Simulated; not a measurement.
# B₂HCl (singlet): trial inputs and their diagnosis

2 inputs are run for B₂HCl (singlet) as typed; the log has to tell whether the result can be used and what must change.

The runs use an electronic-structure code, Gaussian basis; the settings change from run to run.

18 further runs of the same task are left out: 7 that didn't finish, 11 set aside as unsound or not needed.

## (1) What is computed

The geometry is a PBE0/def2-TZVP stationary point (not a proven minimum).

4 atoms, charge 0, spin multiplicity 1.

Atoms are counted from 1 here; the program's logs count them from 0.

Bond lengths: B1–B2 1.516 Å, B1–H4 1.174 Å, B2–Cl3 1.678 Å. Angles: B2–B1–H4 180.0°, B1–B2–Cl3 180.0°.

## (2) Attempt 1

Contents of in.yaml:

```yaml
crystal:
  periodic: [false, false, false]
  atoms:
    - {symbol: B, position_ang: [0.000000, 0.000000, 0.883625]}
    - {symbol: B, position_ang: [0.000000, 0.000000, -0.631972]}
    - {symbol: Cl, position_ang: [0.000000, 0.000000, -2.309722]}
    - {symbol: H, position_ang: [0.000000, 0.000000, 2.058069]}
basis:
  gaussian: {orbitals: 6-31G}
correlation: {active_space: {ras: {orbitals: [14, 0, 19], electrons: 29, max_holes: 2, max_particles: 2}, fixed_orbitals: true}}
accuracy: high
```

The run is started by

```sh
dft run in.yaml --threads 1 --pin off --events-out ev --progress --plain --max-ram 2393MiB
```

What it wrote:

```text
Functional definition: HF
  name "HF"
  cite "Fock, Z. Phys. 61, 126 (1930) doi:10.1007/BF01340294"
  parent pbe
  exchange = exact_x
  correlation = 0
699 factors; integrals over basis functions are off by at most 3.6e-9 eV
mean field evaluation 1: about -13857.2251 eV, gradient 1.3e1 eV
mean field evaluation 2: about -13857.2325 eV, gradient 1.3e1 eV
mean field evaluation 4: about -13858.1166 eV, gradient 1.4e0 eV
mean field evaluation 8: about -13858.1279 eV, gradient 2.7e-2 eV
mean field evaluation 16: about -13858.1325 eV, gradient 4.0e-1 eV
mean field -13858.12793291 eV, -509.2768081581 hartree, gradient 1.7e-8 eV, S^2 0.000000; 2 other end points of the search recorded, 0 dependent functions left out
reference -13858.12793291 eV, -509.2768081581 hartree; 14, 14 occupied and 19, 19 virtual orbitals, 699 factors
Error: 29 electrons in 33 orbitals form no window around the highest filled level of the reference
```

Run time: 2.6 s. Hardware: 1 thread of Intel Xeon at 2.50GHz, shared host.

Diagnosis: The run stopped with an error. The electron count of the restricted space is wrong. Fix: count the correlated electrons again.

## (3) Attempt 2

Contents of in.yaml:

```yaml
crystal:
  periodic: [false, false, false]
  atoms:
    - {symbol: B, position_ang: [0.000000, 0.000000, 0.883625]}
    - {symbol: B, position_ang: [0.000000, 0.000000, -0.631972]}
    - {symbol: Cl, position_ang: [0.000000, 0.000000, -2.309722]}
    - {symbol: H, position_ang: [0.000000, 0.000000, 2.058069]}
basis:
  gaussian: {orbitals: cc-pVDZ, point_charges: [{charge: -0.50, position_ang: [4.431, -0.400, 0.734]}]}
magnetization: {spin_polarized: false, initial_magnetization: 1}
correlation: {method: bccd_t, electrons: outside_noble_gas}
```

Launched as before.

What it wrote:

```text
Error: a molecule whose nuclei and cores have a total charge of 28 cannot have a net charge of 0 together with 1 unpaired electrons
```

Run time: 0.14 s. Hardware: 1 thread of Intel Xeon at 2.50GHz, shared host.

**Diagnosis.** The run was refused. The number of unpaired electrons doesn't fit the electron count. To mend it, make charge and initial_magnetization agree.

## (4) How the runs ended

| attempt | level | ended | cause | time |
| --- | --- | --- | --- | --- |
| 1 | CISD/6-31G | stopped by an error | the electron count of the restricted space is wrong | 2.6 s |
| 2 | BCCD(T) on ROHF/cc-pVDZ | refused | the number of unpaired electrons doesn't fit the electron count | 0.14 s |

1 stopped by an error, 1 refused.
